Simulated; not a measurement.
# B₂ (quintet): the correlation ladder, cc-pVDZ

Aim: climb from Hartree-Fock through coupled cluster and multireference methods for B₂ (quintet) at one geometry and basis, and see what each rung misses.

Program: an electronic-structure code, Gaussian basis. Level of theory: cc-pVDZ, core rule «outside noble gas», up to 2 orbitals frozen. These are calculated values, not measurements.

To be run: UHF; CCSD(T) on ROHF; CCSD(T) on UHF; BCCD(T) on ROHF; CISD; CCSDT(Q) on ROHF; CCSDT(Q) on UHF; CISDTQ; CASSCF and MRCISD+Q, 6 electrons in 8 orbitals; CASSCF and NEVPT2, 6 electrons in 8 orbitals; Full CI.

17 further runs of the same task are left out: 3 for a known fault of the program, 5 that didn't finish, 9 set aside as unsound or not needed.

### 1 The system

The geometry is a PBE0/def2-TZVP stationary point (not a proven minimum) of the parent state, kept for this charge and spin.

2 atoms, charge 0, spin multiplicity 5.

Atoms are counted from 1 here; the program's logs count them from 0.

Bond lengths: B1–B2 1.562 Å.

In the tables R marks a restricted open-shell determinant and U an unrestricted one; 'valence' is the active space of 6 electrons in 8 orbitals; energies count from the table's Hartree-Fock row.

### 2 UHF

File in.yaml:

```yaml
crystal:
  periodic: [false, false, false]
  atoms:
    - {symbol: B, position_ang: [0.000000, 0.000000, 0.000000]}
    - {symbol: B, position_ang: [0.000000, 0.000000, 1.561787]}
basis:
  gaussian: {orbitals: cc-pVDZ}
magnetization: {spin_polarized: true, initial_magnetization: 4}
hamiltonian: {xc: hf}
output: {orbitals: {seedname: orbitals}}
```

Launch:

```console
dft run in.yaml --threads 1 --pin off --events-out ev --progress --plain --max-ram 2393MiB
```

Output:

```text
Functional definition: HF
  name "HF"
  cite "Fock, Z. Phys. 61, 126 (1930) doi:10.1007/BF01340294"
  parent pbe
  exchange = exact_x
  correlation = 0
266 factors; integrals over basis functions are off by at most 1.4e-3 eV
mean field evaluation 1: about -1336.9982 eV, gradient 7.5e0 eV
mean field evaluation 2: about -1337.0035 eV, gradient 7.5e0 eV
mean field evaluation 4: about -1337.7849 eV, gradient 7.7e-1 eV
mean field evaluation 8: about -1337.8004 eV, gradient 2.2e-5 eV
mean field -1337.80041436 eV, -49.1632584341 hartree, gradient 3.6e-5 eV, S^2 6.000810; 0 other end points of the search recorded, 0 dependent functions left out
reference -1337.80041436 eV, -49.1632584341 hartree; 7, 3 occupied and 21, 25 virtual orbitals, 266 factors
Total energy: -1337.80041436 eV, -49.1632584341 hartree
```

Run time: 0.12 s. Hardware: 1 thread of Intel Xeon Platinum 8375C at 2.90GHz, shared host.

From the report: ⟨S²⟩ of the determinant 6.001 (pure quintet: 6.00).

### 3 CCSD(T) on ROHF

File in.yaml:

```yaml
crystal:
  periodic: [false, false, false]
  atoms:
    - {symbol: B, position_ang: [0.000000, 0.000000, 0.000000]}
    - {symbol: B, position_ang: [0.000000, 0.000000, 1.561787]}
basis:
  gaussian: {orbitals: cc-pVDZ}
magnetization: {spin_polarized: false, initial_magnetization: 4}
correlation: {method: ccsd_t, electrons: outside_noble_gas}
```

The command is unchanged.

Output, cut to the lines that bear on the results:

```text
Functional definition: HF
  name "HF"
  cite "Fock, Z. Phys. 61, 126 (1930) doi:10.1007/BF01340294"
  parent pbe
[...]
266 factors; integrals over basis functions are off by at most 1.4e-3 eV
[...]
mean field -1337.79066010 eV, -49.1628999715 hartree, gradient 2.4e-6 eV, S^2 6.000000; 0 other end points of the search recorded, 0 dependent functions left out
2 core orbitals not correlated: weight in the atoms' cores, before any rotation towards them, 1.000 or more for the frozen orbitals, at most 0.000 for the correlated occupied ones
reference -1337.79066010 eV, -49.1628999715 hartree; 5, 1 occupied and 21, 25 virtual orbitals, 266 factors
second order -2.08661443 eV of doubles, -0.00696807 eV of singles
cycle   1  -2.46703041 eV  change   -3.7e-1 eV  update   5.5e-2
[...]
cycle   9  -2.64347461 eV  change   -5.5e-6 eV  update   2.1e-6
perturbative correction -0.10382269 eV, -0.0038154134 hartree
Total energy: -1340.53795740 eV, -49.2638612851 hartree
```

It took 0.36 s on 1 thread of Intel Xeon Platinum 8375C at 2.90GHz, shared host.

From the report: correlation -2.7473 eV; T1 0.023; largest double amplitude 0.09.

### 4 CCSD(T) on UHF

Edit in.yaml of step 3 so:

```diff
@@ -7,3 +7,3 @@
   gaussian: {orbitals: cc-pVDZ}
-magnetization: {spin_polarized: false, initial_magnetization: 4}
+magnetization: {spin_polarized: true, initial_magnetization: 4}
 correlation: {method: ccsd_t, electrons: outside_noble_gas}
```

The command is unchanged.

Output, cut to the lines that bear on the results:

```text
Functional definition: HF
  name "HF"
  cite "Fock, Z. Phys. 61, 126 (1930) doi:10.1007/BF01340294"
  parent pbe
[...]
266 factors; integrals over basis functions are off by at most 1.4e-3 eV
[...]
mean field -1337.80041436 eV, -49.1632584341 hartree, gradient 1.2e-6 eV, S^2 6.000810; 0 other end points of the search recorded, 0 dependent functions left out
2 core orbitals not correlated: weight in the atoms' cores, before any rotation towards them, 1.000 or more for the frozen orbitals, at most 0.000 for the correlated occupied ones
reference -1337.80041436 eV, -49.1632584341 hartree; 5, 1 occupied and 21, 25 virtual orbitals, 266 factors
second order -2.08244860 eV of doubles, -0.00000000 eV of singles
cycle   1  -2.45611040 eV  change   -3.7e-1 eV  update   5.5e-2
[...]
cycle   9  -2.63460100 eV  change   -5.7e-6 eV  update   2.0e-6
perturbative correction -0.10362302 eV, -0.0038080759 hartree
Total energy: -1340.53863839 eV, -49.2638863110 hartree
```

Wall time 0.36 s (1 thread of Intel Xeon Platinum 8375C at 2.90GHz, shared host).

From the report: ⟨S²⟩ of the determinant 6.001 (pure quintet: 6.00); correlation -2.7382 eV; T1 0.023; largest double amplitude 0.09.

### 5 BCCD(T) on ROHF

File in.yaml:

```yaml
crystal:
  periodic: [false, false, false]
  atoms:
    - {symbol: B, position_ang: [0.000000, 0.000000, 0.000000]}
    - {symbol: B, position_ang: [0.000000, 0.000000, 1.561787]}
basis:
  gaussian: {orbitals: cc-pVDZ}
magnetization: {spin_polarized: false, initial_magnetization: 4}
correlation: {method: bccd_t, electrons: outside_noble_gas}
```

The command is unchanged.

Output, cut to the lines that bear on the results:

```text
Functional definition: HF
  name "HF"
  cite "Fock, Z. Phys. 61, 126 (1930) doi:10.1007/BF01340294"
  parent pbe
[...]
266 factors; integrals over basis functions are off by at most 1.4e-3 eV
[...]
mean field -1337.79066010 eV, -49.1628999715 hartree, gradient 2.4e-6 eV, S^2 6.000000; 0 other end points of the search recorded, 0 dependent functions left out
2 core orbitals not correlated: weight in the atoms' cores, before any rotation towards them, 1.000 or more for the frozen orbitals, at most 0.000 for the correlated occupied ones
reference -1337.79066010 eV, -49.1628999715 hartree; 5, 1 occupied and 21, 25 virtual orbitals, 266 factors
second order -2.08661443 eV of doubles, -0.00696807 eV of singles
cycle   1  -2.48052282 eV  change   -3.9e-1 eV  update   5.5e-2
[...]
cycle  10  -2.63736860 eV  change    2.0e-6 eV  update   6.7e-7
perturbative correction -0.10847414 eV, -0.0039863512 hartree
Total energy: -1340.53650284 eV, -49.2638078312 hartree
```

Run time: 0.57 s. Hardware: 1 thread of Intel Xeon Platinum 8375C at 2.90GHz, shared host.

From the report: correlation -2.7458 eV; largest double amplitude 0.09.

### 6 CISD

Edit in.yaml of step 5 so:

```diff
@@ -8,2 +8,2 @@
 magnetization: {spin_polarized: false, initial_magnetization: 4}
-correlation: {method: bccd_t, electrons: outside_noble_gas}
+correlation: {active_space: {ras: {orbitals: [1, 4, 21], electrons: 6, max_holes: 2, max_particles: 2}, fixed_orbitals: true}}
```

Same command.

Output:

```text
Functional definition: HF
  name "HF"
  cite "Fock, Z. Phys. 61, 126 (1930) doi:10.1007/BF01340294"
  parent pbe
  exchange = exact_x
  correlation = 0
266 factors; integrals over basis functions are off by at most 1.4e-3 eV
mean field evaluation 1: about -1336.7984 eV, gradient 8.3e0 eV
mean field evaluation 2: about -1336.8026 eV, gradient 8.3e0 eV
mean field evaluation 4: about -1337.7799 eV, gradient 7.5e-1 eV
mean field evaluation 8: about -1337.7907 eV, gradient 5.8e-4 eV
mean field -1337.79066010 eV, -49.1628999715 hartree, gradient 2.4e-6 eV, S^2 6.000000; 0 other end points of the search recorded, 0 dependent functions left out
reference -1337.79066010 eV, -49.1628999715 hartree; 7, 3 occupied and 21, 25 virtual orbitals, 266 factors
state -1340.42610327 eV, -49.2597507219 hartree
Total energy: -1340.42610327 eV, -49.2597507219 hartree
```

Wall time 1.2 s (1 thread of Intel Xeon Platinum 8375C at 2.90GHz, shared host).

From the report: 1,734 determinants.

### 7 CCSDT(Q) on ROHF

Edit in.yaml of step 6 so:

```diff
@@ -8,2 +8,2 @@
 magnetization: {spin_polarized: false, initial_magnetization: 4}
-correlation: {active_space: {ras: {orbitals: [1, 4, 21], electrons: 6, max_holes: 2, max_particles: 2}, fixed_orbitals: true}}
+correlation: {method: ccsdt_q, electrons: outside_noble_gas}
```

Launched as before.

Output, cut to the lines that bear on the results:

```text
Functional definition: HF
  name "HF"
  cite "Fock, Z. Phys. 61, 126 (1930) doi:10.1007/BF01340294"
  parent pbe
[...]
488 factors; integrals over basis functions are off by at most 1.5e-7 eV
[...]
mean field -1337.79067087 eV, -49.1629003673 hartree, gradient 2.0e-6 eV, S^2 6.000000; 0 other end points of the search recorded, 0 dependent functions left out
2 core orbitals not correlated: weight in the atoms' cores, before any rotation towards them, 1.000 or more for the frozen orbitals, at most 0.000 for the correlated occupied ones
reference -1337.79067087 eV, -49.1629003673 hartree; 5, 1 occupied and 21, 25 virtual orbitals, 488 factors
second order -2.08661528 eV of doubles, -0.00696807 eV of singles
cycle   1  -2.46703133 eV  change   -3.7e-1 eV  update   6.2e-2
[...]
cycle  13  -2.77579636 eV  change    3.0e-7 eV  update   1.9e-7
perturbative correction -0.00614137 eV, -0.0002256914 hartree
Total energy: -1340.57260861 eV, -49.2651346935 hartree
```

Wall time 2.7 s (1 thread of Intel Xeon Platinum 8375C at 2.90GHz, shared host).

From the report: correlation -2.7819 eV; T1 0.024; largest double amplitude 0.10.

### 8 CCSDT(Q) on UHF

Edit in.yaml of step 7 so:

```diff
@@ -7,3 +7,3 @@
   gaussian: {orbitals: cc-pVDZ}
-magnetization: {spin_polarized: false, initial_magnetization: 4}
+magnetization: {spin_polarized: true, initial_magnetization: 4}
 correlation: {method: ccsdt_q, electrons: outside_noble_gas}
```

Launched as before.

Output, cut to the lines that bear on the results:

```text
Functional definition: HF
  name "HF"
  cite "Fock, Z. Phys. 61, 126 (1930) doi:10.1007/BF01340294"
  parent pbe
[...]
488 factors; integrals over basis functions are off by at most 1.5e-7 eV
[...]
mean field -1337.80042514 eV, -49.1632588301 hartree, gradient 1.2e-6 eV, S^2 6.000810; 0 other end points of the search recorded, 0 dependent functions left out
2 core orbitals not correlated: weight in the atoms' cores, before any rotation towards them, 1.000 or more for the frozen orbitals, at most 0.000 for the correlated occupied ones
reference -1337.80042514 eV, -49.1632588301 hartree; 5, 1 occupied and 21, 25 virtual orbitals, 488 factors
second order -2.08244952 eV of doubles, -0.00000000 eV of singles
cycle   1  -2.45611148 eV  change   -3.7e-1 eV  update   6.2e-2
[...]
cycle  13  -2.76656823 eV  change    4.8e-7 eV  update   2.0e-7
perturbative correction -0.00623223 eV, -0.0002290301 hartree
Total energy: -1340.57322560 eV, -49.2651573675 hartree
```

Run time: 2.3 s. Hardware: 1 thread of Intel Xeon Platinum 8375C at 2.90GHz, shared host.

From the report: ⟨S²⟩ of the determinant 6.001 (pure quintet: 6.00); correlation -2.7728 eV; T1 0.024; largest double amplitude 0.10.

### 9 CISDTQ

File in.yaml:

```yaml
crystal:
  periodic: [false, false, false]
  atoms:
    - {symbol: B, position_ang: [0.000000, 0.000000, 0.000000]}
    - {symbol: B, position_ang: [0.000000, 0.000000, 1.561787]}
basis:
  gaussian: {orbitals: cc-pVDZ}
magnetization: {spin_polarized: false, initial_magnetization: 4}
correlation: {active_space: {ras: {orbitals: [1, 4, 21], electrons: 6, max_holes: 4, max_particles: 4}, fixed_orbitals: true}}
```

The command is unchanged.

Output:

```text
Functional definition: HF
  name "HF"
  cite "Fock, Z. Phys. 61, 126 (1930) doi:10.1007/BF01340294"
  parent pbe
  exchange = exact_x
  correlation = 0
266 factors; integrals over basis functions are off by at most 1.4e-3 eV
mean field evaluation 1: about -1336.7984 eV, gradient 8.3e0 eV
mean field evaluation 2: about -1336.8026 eV, gradient 8.3e0 eV
mean field evaluation 4: about -1337.7799 eV, gradient 7.5e-1 eV
mean field evaluation 8: about -1337.7907 eV, gradient 5.8e-4 eV
mean field -1337.79066010 eV, -49.1628999715 hartree, gradient 2.4e-6 eV, S^2 6.000000; 0 other end points of the search recorded, 0 dependent functions left out
reference -1337.79066010 eV, -49.1628999715 hartree; 7, 3 occupied and 21, 25 virtual orbitals, 266 factors
state -1340.57300608 eV, -49.2651493005 hartree
Total energy: -1340.57300608 eV, -49.2651493005 hartree
```

Wall time 11 s (1 thread of Intel Xeon Platinum 8375C at 2.90GHz, shared host).

From the report: 69,509 determinants.

### 10 CASSCF and MRCISD+Q, 6 electrons in 8 orbitals

File in.yaml:

```yaml
crystal:
  periodic: [false, false, false]
  atoms:
    - {symbol: B, position_ang: [0.000000, 0.000000, 0.000000]}
    - {symbol: B, position_ang: [0.000000, 0.000000, 1.561787]}
basis:
  gaussian: {orbitals: cc-pVDZ}
magnetization: {spin_polarized: false, initial_magnetization: 4}
correlation: {method: fic_mrcisd_q, electrons: outside_noble_gas, active_space: {window: {electrons: 6, orbitals: 8}, shells: [{species: B, l: s, shell: 2}, {species: B, l: p, shell: 2}]}}
```

Launched as before.

Output, cut to the lines that bear on the results:

```text
Functional definition: HF
  name "HF"
  cite "Fock, Z. Phys. 61, 126 (1930) doi:10.1007/BF01340294"
  parent pbe
[...]
488 factors; integrals over basis functions are off by at most 1.5e-7 eV
[...]
mean field -1337.79067087 eV, -49.1629003673 hartree, gradient 2.0e-6 eV, S^2 6.000000; 0 other end points of the search recorded, 0 dependent functions left out
reference -1337.79067087 eV, -49.1629003673 hartree; 7, 3 occupied and 21, 25 virtual orbitals, 488 factors
state -1339.12538181 eV, -49.2119500896 hartree
contracted CI cycle   1: correlation 0.00000000 eV, 0.0000000000 hartree, residual 7.95e0 eV
contracted CI cycle   2: correlation -1.35986446 eV, -0.0499740970 hartree, residual 1.52e0 eV
contracted CI cycle   3: correlation -1.40118174 eV, -0.0514924791 hartree, residual 2.72e-1 eV
contracted CI cycle   4: correlation -1.40267466 eV, -0.0515473430 hartree, residual 5.85e-2 eV
contracted CI cycle   5: correlation -1.40274124 eV, -0.0515497897 hartree, residual 1.35e-2 eV
contracted CI cycle   6: correlation -1.40274457 eV, -0.0515499122 hartree, residual 2.84e-3 eV
contracted CI cycle   7: correlation -1.40274472 eV, -0.0515499176 hartree, residual 6.79e-4 eV
state -1339.12538181 eV, -49.2119500896 hartree; corrected -1340.57611830 eV, -49.2652636724 hartree
Total energy: -1340.57611830 eV, -49.2652636724 hartree
Checks for a lower state left out: starts, orbital_swaps
```

Wall time 1.7 s (1 thread of Intel Xeon Platinum 8375C at 2.90GHz, shared host).

From the report: 60 determinants; active occupations 1.96, 1.00, 0.99, 0.98, 0.98, 0.03, 0.03, 0.02.

### 11 CASSCF and NEVPT2, 6 electrons in 8 orbitals

File in.yaml:

```yaml
crystal:
  periodic: [false, false, false]
  atoms:
    - {symbol: B, position_ang: [0.000000, 0.000000, 0.000000]}
    - {symbol: B, position_ang: [0.000000, 0.000000, 1.561787]}
basis:
  gaussian: {orbitals: cc-pVDZ}
magnetization: {spin_polarized: false, initial_magnetization: 4}
correlation: {method: sc_nevpt2, electrons: outside_noble_gas, active_space: {window: {electrons: 6, orbitals: 8}, shells: [{species: B, l: s, shell: 2}, {species: B, l: p, shell: 2}]}}
```

Launched as before.

Output:

```text
Functional definition: HF
  name "HF"
  cite "Fock, Z. Phys. 61, 126 (1930) doi:10.1007/BF01340294"
  parent pbe
  exchange = exact_x
  correlation = 0
488 factors; integrals over basis functions are off by at most 1.5e-7 eV
mean field evaluation 1: about -1336.7984 eV, gradient 8.3e0 eV
mean field evaluation 2: about -1336.8026 eV, gradient 8.3e0 eV
mean field evaluation 4: about -1337.7799 eV, gradient 7.5e-1 eV
mean field evaluation 8: about -1337.7907 eV, gradient 5.8e-4 eV
mean field -1337.79067087 eV, -49.1629003673 hartree, gradient 2.0e-6 eV, S^2 6.000000; 0 other end points of the search recorded, 0 dependent functions left out
reference -1337.79067087 eV, -49.1629003673 hartree; 7, 3 occupied and 21, 25 virtual orbitals, 488 factors
state -1339.12538181 eV, -49.2119500896 hartree
state -1339.12538181 eV, -49.2119500896 hartree; corrected -1340.18422081 eV, -49.2508617053 hartree
Total energy: -1340.18422081 eV, -49.2508617053 hartree
Checks for a lower state left out: starts, orbital_swaps
```

It took 0.48 s on 1 thread of Intel Xeon Platinum 8375C at 2.90GHz, shared host.

From the report: 60 determinants; active occupations 1.96, 1.00, 0.99, 0.98, 0.98, 0.03, 0.03, 0.02.

### 12 Full CI

File in.yaml:

```yaml
crystal:
  periodic: [false, false, false]
  atoms:
    - {symbol: B, position_ang: [0.000000, 0.000000, 0.000000]}
    - {symbol: B, position_ang: [0.000000, 0.000000, 1.561787]}
basis:
  gaussian: {orbitals: cc-pVDZ}
magnetization: {spin_polarized: false, initial_magnetization: 4}
correlation: {method: fci, electrons: outside_noble_gas}
```

Launched as before.

Output:

```text
Functional definition: HF
  name "HF"
  cite "Fock, Z. Phys. 61, 126 (1930) doi:10.1007/BF01340294"
  parent pbe
  exchange = exact_x
  correlation = 0
488 factors; integrals over basis functions are off by at most 1.5e-7 eV
mean field evaluation 1: about -1336.7984 eV, gradient 8.3e0 eV
mean field evaluation 2: about -1336.8026 eV, gradient 8.3e0 eV
mean field evaluation 4: about -1337.7799 eV, gradient 7.5e-1 eV
mean field evaluation 8: about -1337.7907 eV, gradient 5.8e-4 eV
mean field -1337.79067087 eV, -49.1629003673 hartree, gradient 2.0e-6 eV, S^2 6.000000; 0 other end points of the search recorded, 0 dependent functions left out
mean field evaluation 16: about -1337.7986 eV, gradient 2.7e-1 eV
2 core orbitals not correlated: weight in the atoms' cores, before any rotation towards them, 1.000 or more for the frozen orbitals, at most 0.000 for the correlated occupied ones
reference -1337.79067087 eV, -49.1629003673 hartree; 5, 1 occupied and 21, 25 virtual orbitals, 488 factors
state -1340.57408625 eV, -49.2651889958 hartree
Total energy: -1340.57408625 eV, -49.2651889958 hartree
```

It took 27 s on 1 thread of Intel Xeon Platinum 8375C at 2.90GHz, shared host.

From the report: 214,888 determinants, symmetry Au.

### 13 How many determinants matter

Natural occupations of the FCI state about the gap (report; correlated orbitals 1 to 10): 1.934, 0.996, 0.988, 0.973, 0.973, 0.035, 0.035, 0.017, 0.008, 0.007. The count of effectively unpaired electrons, Σ n²(2 − n)², is 4.02; a single determinant of this spin has 4.

### 14 Misses and costs

The yardstick is full CI for this spin, exact in this basis with these frozen cores. Rows without a time come out of other runs: HF, MP2 and CCSD of CCSD(T), CCSDT of CCSDT(Q), CASSCF and MRCISD of the multireference runs.

Differences are taken before rounding.

```
          method  energy from the lowest RHF (meV)  from FCI (meV)    time
             RHF                               0.0         +2783.4        
             UHF                              -9.8         +2773.7        
            RMP2                           -2093.6          +689.8        
            UMP2                           -2092.2          +691.2        
            CISD                           -2635.4          +148.0   1.2 s
           RCCSD                           -2643.5          +140.0        
           UCCSD                           -2644.4          +139.1        
        RCCSD(T)                           -2747.3           +36.1  0.36 s
        UCCSD(T)                           -2748.0           +35.4  0.36 s
         BCCD(T)                           -2745.8           +37.6  0.57 s
          RCCSDT                           -2775.8            +7.6        
          UCCSDT                           -2776.3            +7.1        
          CISDTQ                           -2782.3            +1.1    11 s
       RCCSDT(Q)                           -2781.9            +1.5   2.7 s
       UCCSDT(Q)                           -2782.6            +0.9   2.3 s
  CASSCF valence                           -1334.7         +1448.7        
  NEVPT2 valence                           -2393.6          +389.9  0.48 s
  MRCISD valence                           -2737.5           +46.0        
MRCISD+Q valence                           -2785.5            -2.0   1.7 s
             FCI                           -2783.4               0    27 s
```

Among the levels timed on like hardware and quicker than the yardstick, those that no quicker one beats, quickest first: UCCSD(T) (0.36 s, +35.4 meV); MRCISD+Q valence (1.7 s, -2.0 meV); UCCSDT(Q) (2.3 s, +0.9 meV).

### 15 What came out

| quantity | value |
| --- | --- |
| FCI below the RHF energy | -2.7834 eV |
| RMP2 from FCI | +689.8 meV |
| UMP2 from FCI | +691.2 meV |
| RCCSD from FCI | +140.0 meV |
| RCCSD(T) from FCI | +36.1 meV |
| UCCSD(T) from FCI | +35.4 meV |
| RCCSDT(Q) from FCI | +1.5 meV |
| UCCSDT(Q) from FCI | +0.9 meV |
| NEVPT2 valence from FCI | +389.9 meV |
| MRCISD+Q valence from FCI | -2.0 meV |
| levels within 1 kcal/mol (43 meV) | RCCSD(T), UCCSD(T), BCCD(T), RCCSDT, UCCSDT, CISDTQ, RCCSDT(Q), UCCSDT(Q), MRCISD+Q valence |
| T1 diagnostic | 0.023 |
| effectively unpaired electrons | 4.02 |

**Reading.** RCCSD(T) lands +36.1 meV from the yardstick (1.3 % of the correlation energy). MRCISD+Q valence falls below full CI: the +Q correction isn't variational, and the cores differ from full CI's. One determinant dominates. Of the multireference levels listed MRCISD+Q valence comes nearest in total energy (-2.0 meV), which doesn't show that its space is the better one. These misses are within one basis, not against nature; the frozen cores of restricted and unrestricted runs differ, which can shift their rows.

UCCSDT(Q) reaches 0.9 meV from the reference in 2.3 s, where FCI took 27 s; the quickest level in the cost chart, UCCSD(T), takes 0.36 s and misses by 35.4 meV.
